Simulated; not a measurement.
**AlN+ (doublet): inputs that go wrong**

3 inputs are run for AlN+ (doublet) as typed; the log has to tell whether the result can be used and what must change.

Program: an electronic-structure code, Gaussian basis. Level of theory: the settings change from run to run. These are calculated values, not measurements.

9 further runs of the same task are left out: 1 for a known fault of the program, 1 that didn't finish, 7 set aside as unsound or not needed.

**1. What is computed**

The geometry is a PBE0/def2-TZVP stationary point (not a proven minimum) of the parent state, kept for this charge and spin.

2 atoms, charge 1, spin multiplicity 2.

Atoms are counted from 1 here; the program's logs count them from 0.

Bond lengths: Al1–N2 1.668 Å.

**2. Attempt 1**

File in.yaml:

```yaml
crystal:
  periodic: [false, false, false]
  atoms:
    - {symbol: Al, position_ang: [0.000000, 0.000000, 0.000000]}
    - {symbol: N, position_ang: [0.000000, 0.000000, 1.668087]}
basis:
  gaussian: {orbitals: cc-pVDZ}
total_charge: 1
magnetization: {spin_polarized: false, initial_magnetization: 1}
correlation: {active_space: {ras: {orbitals: [3, 1, 22], electrons: 27, max_holes: 2, max_particles: 2}, fixed_orbitals: true}}
accuracy: high
```

Command:

```
> dft run in.yaml --threads 1 --pin off --events-out ev --progress --plain --max-ram 2393MiB
```

Log:

```text
Functional definition: HF
  name "HF"
  cite "Fock, Z. Phys. 61, 126 (1930) doi:10.1007/BF01340294"
  parent pbe
  exchange = exact_x
  correlation = 0
621 factors; integrals over basis functions are off by at most 2.9e-9 eV
mean field evaluation 1: about -8040.8016 eV, gradient 5.6e1 eV
mean field evaluation 2: about -8040.8073 eV, gradient 5.6e1 eV
mean field evaluation 4: about -8050.9371 eV, gradient 8.3e0 eV
mean field evaluation 8: about -8051.4180 eV, gradient 7.8e-2 eV
mean field evaluation 16: about -8040.8016 eV, gradient 5.6e1 eV
mean field evaluation 32: about -8049.2379 eV, gradient 2.4e0 eV
mean field evaluation 64: about -8049.1444 eV, gradient 5.2e-1 eV
mean field evaluation 96: about -8042.9183 eV, gradient 3.0e1 eV
mean field evaluation 128: about -8049.1450 eV, gradient 9.1e-9 eV
mean field evaluation 160: about -8051.5298 eV, gradient 9.2e-2 eV
mean field evaluation 192: about -8048.7460 eV, gradient 7.5e0 eV
mean field evaluation 224: about -8051.5304 eV, gradient 2.2e-8 eV
mean field -8051.53044229 eV, -295.8882862306 hartree, gradient 2.2e-8 eV, S^2 0.750000; 14 other end points of the search recorded, 0 dependent functions left out
reference -8051.53044229 eV, -295.8882862306 hartree; 10, 9 occupied and 22, 23 virtual orbitals, 621 factors
Error: 27 electrons in 26 orbitals form no window around the highest filled level of the reference
```

It took 1.1 s on 1 thread of Arm Neoverse V1, shared host.

What is wrong: The run stopped with an error. The electron count of the restricted space is wrong. Cure: count the correlated electrons again.

**3. Attempt 2**

File in.yaml:

```yaml
crystal:
  periodic: [false, false, false]
  atoms:
    - {symbol: Al, position_ang: [0.000000, 0.000000, 0.000000]}
    - {symbol: N, position_ang: [0.000000, 0.000000, 1.668087]}
basis:
  gaussian: {orbitals: cc-pVDZ}
total_charge: 1
magnetization: {spin_polarized: false, initial_magnetization: 1}
hamiltonian: {pseudopotentials: {relativity: none}}
correlation: {method: ccsd_t, frozen_orbitals: {Al: 0}}
accuracy: high
```

Launched as before.

Log:

```text
Functional definition: HF
  name "HF"
  cite "Fock, Z. Phys. 61, 126 (1930) doi:10.1007/BF01340294"
  parent pbe
  exchange = exact_x
  correlation = 0
Error: "frozen_orbitals" has no count for N
```

Wall time 0.03 s (1 thread of Arm Neoverse V1, shared host).

Diagnosis: The run was refused. The frozen-orbital counts are incomplete or too large. Fix: leave frozen_orbitals out, or give each element a count that its core has.

**4. Attempt 3**

File in.yaml:

```yaml
crystal:
  periodic: [false, false, false]
  atoms:
    - {symbol: Al, position_ang: [0.000000, 0.000000, 0.000000]}
    - {symbol: N, position_ang: [0.000000, 0.000000, 1.668087]}
basis:
  gaussian: {orbitals: cc-pVDZ, fitting: {mean_field: def2-universal-jkfit}}
total_charge: 1
correlation: {method: sc_nevpt2, electrons: outside_noble_gas, active_space: {window: {electrons: 3, orbitals: 3}}}
accuracy: high
magnetization: {spin_polarized: true, initial_magnetization: 1}
```

The command is unchanged.

Log:

```text
Error: invalid value for `correlation.active_space`: it starts from restricted Hartree–Fock orbitals; set hamiltonian.xc: hf without magnetization.spin_polarized
```

Wall time 0.03 s (1 thread of Arm Neoverse V1, shared host).

**Diagnosis.** The run was refused. An active space is asked on unrestricted orbitals. Cure: drop spin_polarized: true.

**5. Summary**

| attempt | level | ended | cause | time |
| --- | --- | --- | --- | --- |
| 1 | CISD/cc-pVDZ | stopped by an error | the electron count of the restricted space is wrong | 1.1 s |
| 2 | CCSD(T) on ROHF/cc-pVDZ | refused | the frozen-orbital counts are incomplete or too large | 0.03 s |
| 3 | NEVPT2(3,3)/cc-pVDZ | refused | an active space is asked on unrestricted orbitals | 0.03 s |

1 stopped by an error, 2 refused.
